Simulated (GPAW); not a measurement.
# C3HN (cyanoacetylene): PBE/real-space grid (scalar-relativistic datasets)

Wanted: energy and one-electron properties of C3HN (cyanoacetylene). The job is set up through an ASE script.

Program for the calculation: GPAW 26.7.0.

5 further runs of the same task are left out: 2 that didn't finish, 3 set aside as unsound or not needed.

## Step 1: The system as given

C3HN has 5 atoms, charge 0, and is taken as a singlet. As SMILES, `C#CC#N`. The shape is that of a PBE0-D4/def2-TZVP optimisation.

Bond lengths: C1–C2 1.201 Å, C2–C3 1.369 Å, C3–N4 1.154 Å, C1–H5 1.066 Å. Angles: C1–C2–C3 180.0°, C2–C3–N4 180.0°, C2–C1–H5 179.9°.

## Step 2: Energy and one-electron properties at PBE/real-space grid (scalar-relativistic datasets)

The input, c3hn_sp.py:

```python
import numpy as np
from ase import Atoms
from ase.units import Debye
from gpaw import GPAW

# Atomic positions
mol = Atoms(['C', 'C', 'C', 'N', 'H'],
    positions=[[ -0.137800,   1.253000,   0.148800],
               [ -0.000300,   0.068900,   0.002100],
               [  0.157500,  -1.280600,  -0.165000],
               [  0.291100,  -2.418400,  -0.305600],
               [ -0.260600,   2.303500,   0.278300]])
mol.center(vacuum=4.5)

# GPAW settings
calculator = GPAW(mode='fd', maxiter=150, h=0.18, xc='PBE', txt='-')
mol.calc = calculator

energy = mol.get_potential_energy()
print(f'Energy = {energy:.5f} eV')
forces = mol.get_forces()
print('Forces (eV/Ang)')
for symbol, f in zip(mol.symbols, forces):
    print(f'{symbol:2} {f[0]:9.4f} {f[1]:9.4f} {f[2]:9.4f}')
dipole = mol.get_dipole_moment() / Debye
print(f'Dipole: {np.linalg.norm(dipole):.3f} D')
homo, lumo = calculator.get_homo_lumo()
print(f'HOMO = {homo:.3f} eV')
print(f'LUMO                    {lumo:.3f} eV')
print(f'Gap = {lumo - homo:.3f} eV')
```

Launch:

```
python c3hn_sp.py
```

What values should one expect? Wanted: energy as printed; dipole moment; HOMO energy; LUMO energy; HOMO–LUMO gap; largest force on an atom.

Computed results:

Level: PBE/real-space grid (scalar-relativistic datasets).

```
                                              quantity        value
energy as printed (from the program's reference atoms)  -35.9394 eV
                                         dipole moment       3.93 D
                                           HOMO energy     -7.88 eV
                                           LUMO energy     -2.64 eV
                                         HOMO–LUMO gap      5.24 eV
                              largest force on an atom   1.649 eV/Å
```

The largest force is 1.65 eV/Å: the shape isn't a stationary point for this species at this level. The measured dipole moment is 3.72 D (NIST CCCBDB); the computed value is 0.21 D (6 %) too high.

**Sources of the measured values.**

NIST CCCBDB quotes, for the gas: dipole moment 3.72 D.

Timing: the GPAW run behind this (5 atoms in its input) needed 19 s (wall time) on one thread of AMD EPYC 7R43 (Zen 3). The host was shared, so the time is rough.
